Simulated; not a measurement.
# H₂O (singlet): one geometry, many settings at distance O1–H2 = 1.745 Å

What do other methods and options give for H₂O (singlet) at this geometry, and how long do they take?

Program: an electronic-structure code, Gaussian basis. Level of theory: the settings change from run to run. These are calculated values, not measurements.

28 further runs of the same task are left out: 1 for a mislabelled method, 21 that didn't finish, 6 set aside as unsound or not needed.

### Step 1. The geometry

The geometry derives from a PBE0/def2-TZVP stationary point (not a proven minimum). One bond is set to the value named and the two fragments are kept rigid.

3 atoms, charge 0, spin multiplicity 1.

Atoms are counted from 1 here; the program's logs count them from 0.

Bond lengths: O1–H3 0.960 Å.

As a file:

```xyz
3
charge 0, multiplicity 1
O     0.00000   -0.09205    0.03488
H     0.00000    0.96952   -1.35008
H     0.00000    0.49167    0.79643
```

### Step 2. CASCI(4,4)/6-31G

in.yaml reads:

```yaml
crystal:
  periodic: [false, false, false]
  atoms:
    - {symbol: O, position_ang: [0.000000, -0.092053, 0.034879]}
    - {symbol: H, position_ang: [0.000000, 0.969515, -1.350076]}
    - {symbol: H, position_ang: [0.000000, 0.491675, 0.796429]}
basis:
  gaussian: {orbitals: 6-31G}
correlation: {active_space: {window: {electrons: 4, orbitals: 4}, fixed_orbitals: true}}
output: {forces: true}
```

Run with:

```bash
> dft run in.yaml --threads 1 --pin off --events-out ev --progress --plain --max-ram 2393MiB
```

What it wrote:

```text
Functional definition: HF
  name "HF"
  cite "Fock, Z. Phys. 61, 126 (1930) doi:10.1007/BF01340294"
  parent pbe
  exchange = exact_x
  correlation = 0
140 factors; integrals over basis functions are off by at most 3.0e-4 eV
mean field evaluation 1: about -2059.1668 eV, gradient 3.7e1 eV
mean field evaluation 2: about -2059.1670 eV, gradient 3.7e1 eV
mean field evaluation 4: about -2062.9913 eV, gradient 3.9e0 eV
mean field evaluation 8: about -2063.0566 eV, gradient 6.3e-5 eV
mean field -2063.05661473 eV, -75.8159322012 hartree, gradient 2.0e-6 eV, S^2 0.000000; 0 other end points of the search recorded, 0 dependent functions left out
reference -2063.05661473 eV, -75.8159322012 hartree; 5, 5 occupied and 8, 8 virtual orbitals, 140 factors
state -2064.74344218 eV, -75.8779219668 hartree
the calculation of the forces begins
mean field evaluation 16: about -2063.0566 eV, gradient 2.0e-6 eV
Total energy: -2064.74344218 eV, -75.8779219668 hartree
Atom 0 at     0.000000    -0.092053     0.034879 Å, force     0.000000    -0.094877    -1.820735 eV/Å
Atom 1 at     0.000000     0.969515    -1.350076 Å, force    -0.000000    -0.944496     2.169773 eV/Å
Atom 2 at     0.000000     0.491675     0.796429 Å, force    -0.000000     1.039373    -0.349038 eV/Å
Dipole moment:    -0.000000     0.341239     0.272715 e Å
```

Wall time 0.06 s (1 thread of Intel Xeon Platinum 8488C, shared host).

From the report: 18 determinants; active occupations 2.00, 1.76, 0.24, 0.00.

### Step 3. CCSDTQ on RHF/6-31G

Edit in.yaml of step 2 so:

```diff
@@ -8,3 +8,3 @@
   gaussian: {orbitals: 6-31G}
-correlation: {active_space: {window: {electrons: 4, orbitals: 4}, fixed_orbitals: true}}
-output: {forces: true}
+magnetization: {spin_polarized: false}
+correlation: {method: ccsdtq, electrons: valence}
```

Same command.

What it wrote, cut to the lines that bear on the results:

```text
Functional definition: HF
  name "HF"
  cite "Fock, Z. Phys. 61, 126 (1930) doi:10.1007/BF01340294"
  parent pbe
[...]
220 factors; integrals over basis functions are off by at most 2.2e-8 eV
[...]
mean field -2063.05663279 eV, -75.8159328649 hartree, gradient 2.0e-6 eV, S^2 0.000000; 0 other end points of the search recorded, 0 dependent functions left out; unrestricted orbitals would lower it
[...]
unrestricted determinant -2064.51043139 eV, -75.8693589780 hartree, S^2 0.7848
1 core orbitals not correlated: weight in the atoms' cores, before any rotation towards them, 1.000 or more for the frozen orbitals, at most 0.000 for the correlated occupied ones
reference -2063.05663279 eV, -75.8159328649 hartree; 4, 4 occupied and 8, 8 virtual orbitals, 220 factors
second order -4.49035605 eV of doubles, -0.00000000 eV of singles
cycle   1  -4.50646842 eV  change   -9.2e-2 eV  update   8.8e-2
[...]
cycle  14  -5.16803969 eV  change    6.5e-7 eV  update   9.4e-7
WARN: these amplitudes may be one of several solutions (largest doubles amplitude 0.34, level shift 0.50 eV)
Total energy: -2068.22467248 eV, -76.0058548205 hartree
```

It took 1.5 s on 1 thread of Intel Xeon Platinum 8488C, shared host.

From the report: correlation -5.1680 eV; T1 0.024; largest double amplitude 0.34. The report flags that the cluster equations may have other roots.

### Step 4. CCSD on UHF/def2-SVP

Edit in.yaml of step 3 so:

```diff
@@ -7,4 +7,5 @@
 basis:
-  gaussian: {orbitals: 6-31G}
-magnetization: {spin_polarized: false}
-correlation: {method: ccsdtq, electrons: valence}
+  gaussian: {orbitals: def2-SVP}
+magnetization: {spin_polarized: true, initial_magnetization: 0}
+hamiltonian: {pseudopotentials: {relativity: none}}
+correlation: {method: ccsd, electrons: all}
```

The command is unchanged.

What it wrote, cut to the lines that bear on the results:

```text
Functional definition: HF
  name "HF"
  cite "Fock, Z. Phys. 61, 126 (1930) doi:10.1007/BF01340294"
  parent pbe
[...]
235 factors; integrals over basis functions are off by at most 7.7e-4 eV
[...]
mean field -2063.48565838 eV, -75.8316992648 hartree, gradient 1.9e-6 eV, S^2 0.788953; 13 other end points of the search recorded, 0 dependent functions left out
determinant -2063.48565838 eV, -75.8316992648 hartree, with singles and doubles -2068.76784304 eV, -76.0258159705 hartree
determinant -2062.68327096 eV, -75.8022120710 hartree, with singles and doubles -2067.30829495 eV, -75.9721785677 hartree
determinant -2062.01541434 eV, -75.7776687929 hartree, with singles and doubles -2068.90298841 eV, -76.0307824711 hartree
reference -2063.48565838 eV, -75.8316992648 hartree; 5, 5 occupied and 19, 19 virtual orbitals, 235 factors
second order -4.41344434 eV of doubles, -0.00000000 eV of singles
cycle   1  -5.28573787 eV  change   -3.6e-3 eV  update   7.0e-3
[...]
cycle  11  -5.35592626 eV  change   -1.2e-5 eV  update   6.9e-6
Total energy: -2068.84158465 eV, -76.0285259245 hartree
```

Wall time 1.1 s (1 thread of Intel Xeon Platinum 8488C, shared host).

From the report: ⟨S²⟩ of the determinant 0.789 (pure singlet: 0.00); correlation -5.3559 eV; T1 0.085; largest double amplitude 0.29. The determinant is far from a pure spin state, so its energy mixes those of several spin states (harmless only where they are near-degenerate, as at dissociation).

### Step 5. MP2 on UHF/6-31G*

Edit in.yaml of step 4 so:

```diff
@@ -7,5 +7,4 @@
 basis:
-  gaussian: {orbitals: def2-SVP}
+  gaussian: {orbitals: "6-31G*"}
 magnetization: {spin_polarized: true, initial_magnetization: 0}
-hamiltonian: {pseudopotentials: {relativity: none}}
-correlation: {method: ccsd, electrons: all}
+correlation: {method: mp2, electrons: all}
```

The command is unchanged.

What it wrote:

```text
Functional definition: HF
  name "HF"
  cite "Fock, Z. Phys. 61, 126 (1930) doi:10.1007/BF01340294"
  parent pbe
  exchange = exact_x
  correlation = 0
190 factors; integrals over basis functions are off by at most 5.5e-4 eV
mean field evaluation 1: about -2059.6228 eV, gradient 2.7e1 eV
mean field evaluation 2: about -2059.6236 eV, gradient 2.7e1 eV
mean field evaluation 4: about -2063.4537 eV, gradient 2.8e0 eV
mean field evaluation 8: about -2063.5228 eV, gradient 1.6e-4 eV
mean field evaluation 16: about -2065.0152 eV, gradient 7.0e-2 eV
mean field evaluation 32: about -2059.5219 eV, gradient 1.8e1 eV
mean field evaluation 64: about -2064.1962 eV, gradient 1.1e-6 eV
mean field evaluation 96: about -2064.1962 eV, gradient 5.9e-5 eV
mean field -2065.01526553 eV, -75.8879112908 hartree, gradient 1.6e-6 eV, S^2 0.790389; 12 other end points of the search recorded, 0 dependent functions left out
reference -2065.01526553 eV, -75.8879112908 hartree; 5, 5 occupied and 14, 14 virtual orbitals, 190 factors
second order -4.11893587 eV of doubles, -0.00000000 eV of singles
Total energy: -2069.13420140 eV, -76.0392793920 hartree
```

Wall time 0.24 s (1 thread of Intel Xeon Platinum 8488C, shared host).

From the report: ⟨S²⟩ of the determinant 0.790 (pure singlet: 0.00). The determinant is far from a pure spin state, so its energy mixes those of several spin states (harmless only where they are near-degenerate, as at dissociation).

### Step 6. FCI/6-31G

Edit in.yaml of step 5 so:

```diff
@@ -7,4 +7,5 @@
 basis:
-  gaussian: {orbitals: "6-31G*"}
-magnetization: {spin_polarized: true, initial_magnetization: 0}
-correlation: {method: mp2, electrons: all}
+  gaussian: {orbitals: 6-31G}
+correlation: {method: fci, electrons: all}
+scf: {lower_state_search: off}
+output: {forces: true}
```

Same command.

What it wrote, cut to the lines that bear on the results:

```text
Functional definition: HF
  name "HF"
  cite "Fock, Z. Phys. 61, 126 (1930) doi:10.1007/BF01340294"
  parent pbe
[...]
220 factors; integrals over basis functions are off by at most 2.2e-8 eV
[...]
mean field -2063.05663279 eV, -75.8159328649 hartree, gradient 2.0e-6 eV, S^2 0.000000; 0 other end points of the search recorded, 0 dependent functions left out; unrestricted orbitals would lower it
reference -2063.05663279 eV, -75.8159328649 hartree; 5, 5 occupied and 8, 8 virtual orbitals, 220 factors
state -2068.25054363 eV, -76.0068055678 hartree
[...]
Total energy: -2068.25054363 eV, -76.0068055678 hartree
Atom 0 at     0.000000    -0.092053     0.034879 Å, force     0.000000     0.125713    -3.725738 eV/Å
Atom 1 at     0.000000     0.969515    -1.350076 Å, force    -0.000000    -1.662406     2.715991 eV/Å
Atom 2 at     0.000000     0.491675     0.796429 Å, force    -0.000000     1.536693     1.009748 eV/Å
Dipole moment:    -0.000000     0.388033     0.156465 e Å
Checks for a lower state left out: starts, cluster_reference, orbital_swaps, neighbouring_geometries, increment
```

Wall time 4.8 s (1 thread of Intel Xeon Platinum 8488C, shared host).

From the report: 828,729 determinants, symmetry A'.

### Step 7. NEVPT4(SD)(2,2)/STO-3G

Edit in.yaml of step 6 so:

```diff
@@ -7,5 +7,3 @@
 basis:
-  gaussian: {orbitals: 6-31G}
-correlation: {method: fci, electrons: all}
-scf: {lower_state_search: off}
-output: {forces: true}
+  gaussian: {orbitals: STO-3G}
+correlation: {method: fic_nevpt4_sd, electrons: outside_noble_gas, active_space: {window: {electrons: 2, orbitals: 2}}}
```

Launched as before.

What it wrote:

```text
Functional definition: HF
  name "HF"
  cite "Fock, Z. Phys. 61, 126 (1930) doi:10.1007/BF01340294"
  parent pbe
  exchange = exact_x
  correlation = 0
90 factors; integrals over basis functions are off by at most 1.1e-5 eV
mean field evaluation 1: about -2030.2655 eV, gradient 2.6e1 eV
mean field evaluation 2: about -2030.2745 eV, gradient 2.6e1 eV
mean field evaluation 4: about -2033.8561 eV, gradient 8.2e-1 eV
mean field evaluation 8: about -2033.8537 eV, gradient 7.7e-5 eV
mean field -2033.85374558 eV, -74.7427465543 hartree, gradient 1.6e-6 eV, S^2 0.000000; 0 other end points of the search recorded, 0 dependent functions left out; unrestricted orbitals would lower it
reference -2033.85374558 eV, -74.7427465543 hartree; 5, 5 occupied and 2, 2 virtual orbitals, 90 factors
state -2037.20780619 eV, -74.8660060085 hartree
state -2037.20780619 eV, -74.8660060085 hartree; corrected -2037.94044620 eV, -74.8929300322 hartree
Total energy: -2037.94044620 eV, -74.8929300322 hartree
```

It took 0.12 s on 1 thread of Intel Xeon Platinum 8488C, shared host.

From the report: 4 determinants; active occupations 1.63, 0.37.

### Step 8. CCSD on UHF/6-31G

in.yaml reads:

```yaml
crystal:
  periodic: [false, false, false]
  atoms:
    - {symbol: O, position_ang: [0.000000, -0.092053, 0.034879]}
    - {symbol: H, position_ang: [0.000000, 0.969515, -1.350076]}
    - {symbol: H, position_ang: [0.000000, 0.491675, 0.796429]}
basis:
  gaussian: {orbitals: 6-31G, point_charges: [{charge: 0.50, position_ang: [3.469, 0.064, -0.304]}]}
magnetization: {spin_polarized: true, initial_magnetization: 0}
hamiltonian: {pseudopotentials: {relativity: scalar}}
correlation: {method: ccsd, electrons: valence}
accuracy: high
output: {forces: true}
```

Launched as before.

What it wrote, cut to the lines that bear on the results:

```text
Functional definition: HF
  name "HF"
  cite "Fock, Z. Phys. 61, 126 (1930) doi:10.1007/BF01340294"
  parent pbe
[...]
226 factors; integrals over basis functions are off by at most 3.3e-9 eV
[...]
mean field -2065.91919335 eV, -75.9211300251 hartree, gradient 2.3e-8 eV, S^2 0.781157; 12 other end points of the search recorded, 0 dependent functions left out
determinant -2065.91919335 eV, -75.9211300251 hartree, with singles and doubles -2069.38190230 eV, -76.0483822319 hartree
determinant -2065.01286467 eV, -75.8878230608 hartree, with singles and doubles -2067.73108879 eV, -75.9877159546 hartree
determinant -2064.49010383 eV, -75.8686119541 hartree, with singles and doubles -2069.50215919 eV, -76.0528015911 hartree
1 core orbitals not correlated: weight in the atoms' cores, before any rotation towards them, 1.000 or more for the frozen orbitals, at most 0.000 for the correlated occupied ones
reference -2065.91919335 eV, -75.9211300251 hartree; 4, 4 occupied and 8, 8 virtual orbitals, 226 factors
second order -2.64935783 eV of doubles, -0.00000000 eV of singles
cycle   1  -3.46745933 eV  change   -4.8e-3 eV  update   8.8e-3
[...]
cycle  34  -3.56890376 eV  change  -2.4e-10 eV  update  3.7e-10
[...]
Total energy: -2069.48809711 eV, -76.0522848193 hartree
Relativity: scalar
Atom 0 at     0.000000    -0.092053     0.034879 Å, force     0.373483     0.364348    -3.856118 eV/Å
Atom 1 at     0.000000     0.969515    -1.350076 Å, force    -0.069080    -1.796309     2.909419 eV/Å
Atom 2 at     0.000000     0.491675     0.796429 Å, force    -0.229796     1.495125     0.962278 eV/Å
Dipole moment:    -0.006785     0.407297     0.138685 e Å
```

Run time: 0.48 s. Hardware: 1 thread of Intel Xeon Platinum 8488C, shared host.

From the report: ⟨S²⟩ of the determinant 0.781 (pure singlet: 0.00); correlation -3.5689 eV; T1 0.108; largest double amplitude 0.38. The determinant is far from a pure spin state, so its energy mixes those of several spin states (harmless only where they are near-degenerate, as at dissociation).

### Step 9. BCCD on UHF/6-31G

in.yaml reads:

```yaml
crystal:
  periodic: [false, false, false]
  atoms:
    - {symbol: O, position_ang: [0.000000, -0.092053, 0.034879]}
    - {symbol: H, position_ang: [0.000000, 0.969515, -1.350076]}
    - {symbol: H, position_ang: [0.000000, 0.491675, 0.796429]}
basis:
  gaussian: {orbitals: 6-31G}
magnetization: {spin_polarized: true, initial_magnetization: 0}
correlation: {method: bccd, electrons: outside_noble_gas}
```

Same command.

What it wrote, cut to the lines that bear on the results:

```text
Functional definition: HF
  name "HF"
  cite "Fock, Z. Phys. 61, 126 (1930) doi:10.1007/BF01340294"
  parent pbe
[...]
140 factors; integrals over basis functions are off by at most 3.0e-4 eV
[...]
mean field -2064.51038332 eV, -75.8693572115 hartree, gradient 1.2e-6 eV, S^2 0.784782; 13 other end points of the search recorded, 0 dependent functions left out
determinant -2064.51038332 eV, -75.8693572115 hartree, with singles and doubles -2067.96199621 eV, -75.9962016458 hartree
determinant -2063.68195164 eV, -75.8389129091 hartree, with singles and doubles -2066.40316377 eV, -75.9389156101 hartree
1 core orbitals not correlated: weight in the atoms' cores, before any rotation towards them, 1.000 or more for the frozen orbitals, at most 0.000 for the correlated occupied ones
reference -2064.51038332 eV, -75.8693572115 hartree; 4, 4 occupied and 8, 8 virtual orbitals, 140 factors
second order -2.64395360 eV of doubles, -0.00000000 eV of singles
cycle   1  -3.76512482 eV  change   -3.1e-1 eV  update   9.9e-2
[...]
cycle  17  -3.55979713 eV  change    3.2e-6 eV  update   1.4e-6
Total energy: -2068.07018044 eV, -76.0001773429 hartree
```

Wall time 0.54 s (1 thread of Intel Xeon Platinum 8488C, shared host).

From the report: ⟨S²⟩ of the determinant 0.785 (pure singlet: 0.00); correlation -3.5598 eV; largest double amplitude 0.32. The determinant is far from a pure spin state, so its energy mixes those of several spin states (harmless only where they are near-degenerate, as at dissociation).

### Step 10. MRCISD+Q(4,7)/6-31G

in.yaml reads:

```yaml
crystal:
  periodic: [false, false, false]
  atoms:
    - {symbol: O, position_ang: [0.000000, -0.092053, 0.034879]}
    - {symbol: H, position_ang: [0.000000, 0.969515, -1.350076]}
    - {symbol: H, position_ang: [0.000000, 0.491675, 0.796429]}
basis:
  gaussian: {orbitals: 6-31G, fitting: {mean_field: def2-universal-jkfit}}
correlation: {method: fic_mrcisd_q, electrons: outside_noble_gas, active_space: {window: {electrons: 4, orbitals: 7}}}
```

The command is unchanged.

What it wrote, cut to the lines that bear on the results:

```text
Functional definition: HF
  name "HF"
  cite "Fock, Z. Phys. 61, 126 (1930) doi:10.1007/BF01340294"
  parent pbe
[...]
113 factors; integrals over basis functions are off by at most 1.6e-1 eV
[...]
mean field -2063.05662679 eV, -75.8159326444 hartree, gradient 1.9e-6 eV, S^2 0.000000; 0 other end points of the search recorded, 0 dependent functions left out; unrestricted orbitals would lower it
reference -2063.05662679 eV, -75.8159326444 hartree; 5, 5 occupied and 8, 8 virtual orbitals, 113 factors
state -2066.34403553 eV, -75.9367426874 hartree
contracted CI cycle   1: correlation 0.00000000 eV, 0.0000000000 hartree, residual 1.29e1 eV
contracted CI cycle   2: correlation -1.76116087 eV, -0.0647214682 hartree, residual 1.99e0 eV
contracted CI cycle   3: correlation -1.81307713 eV, -0.0666293558 hartree, residual 4.02e-1 eV
contracted CI cycle   4: correlation -1.81526743 eV, -0.0667098475 hartree, residual 1.27e-1 eV
contracted CI cycle   5: correlation -1.81552053 eV, -0.0667191489 hartree, residual 5.27e-2 eV
contracted CI cycle   6: correlation -1.81557767 eV, -0.0667212488 hartree, residual 2.96e-2 eV
contracted CI cycle   7: correlation -1.81559349 eV, -0.0667218300 hartree, residual 1.29e-2 eV
contracted CI cycle   8: correlation -1.81559595 eV, -0.0667219206 hartree, residual 4.28e-3 eV
contracted CI cycle   9: correlation -1.81559620 eV, -0.0667219297 hartree, residual 1.27e-3 eV
state -2066.34403553 eV, -75.9367426874 hartree; corrected -2068.19890778 eV, -76.0049079852 hartree
Total energy: -2068.19890778 eV, -76.0049079852 hartree
```

It took 1.8 s on 1 thread of Intel Xeon Platinum 8488C, shared host.

From the report: 441 determinants; active occupations 1.97, 1.73, 0.27, 0.03, 0.00, 0.00, 0.00.

### Step 11. The runs in one table

Where basis and cores are those of an earlier FCI/6-31G run (-2068.2263 eV), and the state is the same kind, the miss against it is given. † marks a result that the program doubts.

| level | correlated | functions | energy (eV) | from FCI (meV) | time |
| --- | --- | --- | --- | --- | --- |
| CASCI(4,4)/6-31G |  | 13 | -2064.7434 | 3482.8 | 0.06 s |
| CCSDTQ on RHF/6-31G † | valence | 13 | -2068.2247 | 1.6 | 1.5 s |
| CCSD on UHF/def2-SVP | all | 24 | -2068.8416 |  | 1.1 s |
| MP2 on UHF/6-31G* | all | 19 | -2069.1342 |  | 0.24 s |
| FCI/6-31G | all | 13 | -2068.2505 |  | 4.8 s |
| NEVPT4(SD)(2,2)/STO-3G | outside noble gas | 7 | -2037.9404 |  | 0.12 s |
| CCSD on UHF/6-31G (beside a point charge, relativity set) | valence | 13 | -2069.4881 |  | 0.48 s |
| BCCD on UHF/6-31G | outside noble gas | 13 | -2068.0702 | 156.1 | 0.54 s |
| MRCISD+Q(4,7)/6-31G | outside noble gas | 13 | -2068.1989 | 27.4 | 1.8 s |

### Step 12. Summary of results

| quantity | value |
| --- | --- |
| runs | 9 |
| quickest | CASCI(4,4)/6-31G, 0.06 s |
| slowest | FCI/6-31G, 4.8 s |

**Reading.** Total energies in different bases, with other cores or another treatment of relativity can't be set against each other. FCI/6-31G took 81 times as long as CASCI(4,4)/6-31G; the jobs differ in more than the method. Among the correlated runs with a miss given, it spans +2 to +156 meV. Hartree-Fock, CASSCF and CASCI lack dynamic correlation by design.
